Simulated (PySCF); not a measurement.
**U-wB97X-V/STO-3G run of [C2H4]+ (SMILES [CH2][CH2+])**

Aim: the vertical doublet–quartet gap of [C2H4]+ at U-wB97X-V/STO-3G, from 2 runs. The job is set up through a Python script.

Program for the calculation: PySCF 2.14.0.

8 further runs of the same task are left out: 8 set aside as unsound or not needed.

## (1) The structure to begin with

[C2H4]+ has 6 atoms, charge +1, and is taken as a doublet. As SMILES, `[CH2][CH2+]`. The shape is that of a GFN2-xTB optimisation. This is one conformer, not always the lowest.

Bond lengths: C1–C2 1.307 Å, C1–H3 1.097 Å, C1–H4 1.098 Å, C2–H5 1.097 Å, C2–H6 1.097 Å. Angles: C1–C2–H5 125.0°, C1–C2–H6 125.1°, C2–C1–H3 125.1°, C2–C1–H4 125.0°, H5–C2–H6 109.9°, H3–C1–H4 109.9°.

## (2) A single-point energy at U-wB97X-V/STO-3G

File calc.py:

```python
from pyscf import gto, dft

mol = gto.Mole()
mol.atom = '''
C   -0.161720  -0.630520  -0.058830
C    0.161070   0.630500   0.058990
H   -1.053630  -1.096470   0.377870
H    0.421130  -1.380370  -0.609050
H    0.716390   1.210870  -0.688350
H   -0.083230   1.265990   0.919370
'''
mol.max_memory = 1860
mol.charge = 1
mol.basis = 'sto-3g'
mol.verbose = 4
mol.spin = 1
mol.build()

calc0 = dft.UKS(mol, xc='wb97x-v')
calc0.conv_tol = 1e-10
calc0.grids.level = 5
calc0.nlcgrids.level = 1
calc0.kernel()
if not calc0.converged:
    calc0 = calc0.newton().run(calc0.mo_coeff, calc0.mo_occ)

e_final = calc0.e_tot
print('E(%s) = %.9f' % ('WB97X-V', e_final))
```

The run is started by

```
$ OMP_NUM_THREADS=1 python calc.py
```

The log of the run:

```text
PySCF version 2.14.0

[INPUT] num. atoms = 6
[INPUT] num. electrons = 15
[INPUT] charge = 1
[INPUT] spin (= nelec alpha-beta = 2S) = 1
[INPUT] symmetry False subgroup None
[INPUT] Mole.unit = angstrom
[INPUT] Symbol           X                Y                Z      unit          X                Y                Z       unit  Magmom
[INPUT]  1 C     -0.161720000000  -0.630520000000  -0.058830000000 AA   -0.305606508865  -1.191510116061  -0.111172587908 Bohr   0.0
[INPUT]  2 C      0.161070000000   0.630500000000   0.058990000000 AA    0.304378186884   1.191472321538   0.111474944088 Bohr   0.0
[INPUT]  3 H     -1.053630000000  -1.096470000000   0.377870000000 AA   -1.991072136625  -2.072028003802   0.714070810689 Bohr   0.0
[INPUT]  4 H      0.421130000000  -1.380370000000  -0.609050000000 AA    0.795820362838  -2.608521250566  -1.150937696166 Bohr   0.0
[INPUT]  5 H      0.716390000000   1.210870000000  -0.688350000000 AA    1.353780898377   2.288212672452  -1.300792977844 Bohr   0.0
[INPUT]  6 H     -0.083230000000   1.265990000000   0.919370000000 AA   -0.157281905348   2.392374376438   1.737357507141 Bohr   0.0

nuclear repulsion = 33.4350962860669
number of shells = 10
number of NR pGTOs = 42
number of NR cGTOs = 14
basis = sto-3g
ecp = {}

******** <class 'pyscf.dft.uks.UKS'> ********
method = UKS
initial guess = minao
damping factor = 0
level_shift factor = 0
DIIS = <class 'pyscf.scf.diis.CDIIS'>
diis_start_cycle = 1
diis_space = 8
diis_damp = 0
SCF conv_tol = 1e-10
SCF conv_tol_grad = None
SCF max_cycles = 50
direct_scf = True
direct_scf_tol = 1e-13
number electrons alpha = 8  beta = 7
XC library pyscf.dft.libxc version 7.0.0
    S. Lehtola, C. Steigemann, M. J.T. Oliveira, and M. A.L. Marques.,  SoftwareX 7, 1–5 (2018)
XC functionals = wb97x-v
    N. Mardirossian and M. Head-Gordon.,  Phys. Chem. Chem. Phys. 16, 9904-9924 (2014)
radial grids:
    Treutler-Ahlrichs [JCP 102, 346 (1995); DOI:10.1063/1.469408] (M4) radial grids

becke partition: Becke, JCP 88, 2547 (1988); DOI:10.1063/1.454033
pruning grids: <function nwchem_prune>
grids dens level: 5
symmetrized grids: False
atomic radii adjust function: <function treutler_atomic_radii_adjust>
** Following is NLC and NLC Grids **
NLC functional = wb97x-v
radial grids:
    Treutler-Ahlrichs [JCP 102, 346 (1995); DOI:10.1063/1.469408] (M4) radial grids

becke partition: Becke, JCP 88, 2547 (1988); DOI:10.1063/1.454033
pruning grids: <function nwchem_prune>
grids dens level: 1
symmetrized grids: False
atomic radii adjust function: <function treutler_atomic_radii_adjust>
small_rho_cutoff = 0
Set gradient conv threshold to 1e-05
tot grids = 180120
tot grids = 20248
init E= -77.6713753636331
[... the frontier-level lines of each cycle are left out ...]

cycle= 1 E= -77.2235946091172  delta_E= 0.448  |g|= 0.182  |ddm|= 2.01
cycle= 2 E= -77.2470920823865  delta_E= -0.0235  |g|= 0.0508  |ddm|= 0.337
cycle= 3 E= -77.2492003318043  delta_E= -0.00211  |g|= 0.00916  |ddm|= 0.082
cycle= 4 E= -77.249427727102  delta_E= -0.000227  |g|= 0.00362  |ddm|= 0.0262
cycle= 5 E= -77.2494948859977  delta_E= -6.72e-05  |g|= 0.00132  |ddm|= 0.0176
cycle= 6 E= -77.2495053254342  delta_E= -1.04e-05  |g|= 0.000376  |ddm|= 0.00824
cycle= 7 E= -77.249505976087  delta_E= -6.51e-07  |g|= 5.85e-05  |ddm|= 0.00215
cycle= 8 E= -77.2495059828403  delta_E= -6.75e-09  |g|= 2.74e-05  |ddm|= 0.00016
cycle= 9 E= -77.2495059841516  delta_E= -1.31e-09  |g|= 3.62e-06  |ddm|= 8.15e-05
cycle= 10 E= -77.2495059841807  delta_E= -2.91e-11  |g|= 5.32e-07  |ddm|= 1.38e-05
Extra cycle  E= -77.2495059841812  delta_E= -5.12e-13  |g|= 2.1e-07  |ddm|= 1.01e-06
converged SCF energy = -77.2495059841812  <S^2> = 0.75363772  2S+1 = 2.0036344
E(WB97X-V) = -77.249505984
```

It took 17 s on 1 thread of Arm Neoverse V2, shared host; peak memory 0.18 GiB.

## (3) The quartet

File calc.py:

```python
from pyscf import gto, dft

mol = gto.M(
    atom='''
C   -0.161720  -0.630520  -0.058830
C    0.161070   0.630500   0.058990
H   -1.053630  -1.096470   0.377870
H    0.421130  -1.380370  -0.609050
H    0.716390   1.210870  -0.688350
H   -0.083230   1.265990   0.919370
''',
    max_memory=1860,
    basis='sto-3g',
    verbose=3,
    charge=1,
    spin=3,
)

myscf = dft.UKS(mol, xc='wb97x-v')
myscf.nlcgrids.level = 1
myscf.conv_tol = 1e-10
myscf.grids.level = 5
myscf.kernel()
if not myscf.converged:
    myscf = myscf.newton().run(myscf.mo_coeff, myscf.mo_occ)

e_tot = myscf.e_tot
print('E = %.10f Eh' % e_tot)
```

The run is started by

```
$ OMP_NUM_THREADS=1 python calc.py
```

The log of the run:

```text
WARN: HOMO 0.0769414485115065 >= LUMO -0.358224566970043

converged SCF energy = -76.9725278094112  <S^2> = 3.7511645  2S+1 = 4.0005822
E = -76.9725278094 Eh
```

Wall time 14 s (1 thread of Arm Neoverse V2, shared host); peak memory 0.18 GiB.

## (4) Summary of results

At U-wB97X-V/STO-3G:

| quantity | value |
| --- | --- |
| doublet: total energy | -77.24951 Eh |
| doublet: HOMO energy (highest over α and β) | -18.97 eV |
| doublet: LUMO energy (lowest over α and β) | -9.77 eV |
| doublet: ⟨S²⟩ | 0.754 |
| quartet: total energy | -76.97253 Eh |
| quartet: HOMO energy (highest over α and β) | -13.32 eV |
| quartet: LUMO energy (lowest over α and β) | -13.11 eV |
| quartet: ⟨S²⟩ | 3.751 |
| vertical energy of the quartet above the doublet | 7.537 eV |

**Reading.** At this shape the quartet lies 7.54 eV (174 kcal/mol) above the doublet. In a minimal basis such a difference can be off by several eV, whatever the method. Mulliken charges (doublet) run from +0.04 on C2 to +0.23 on H3.
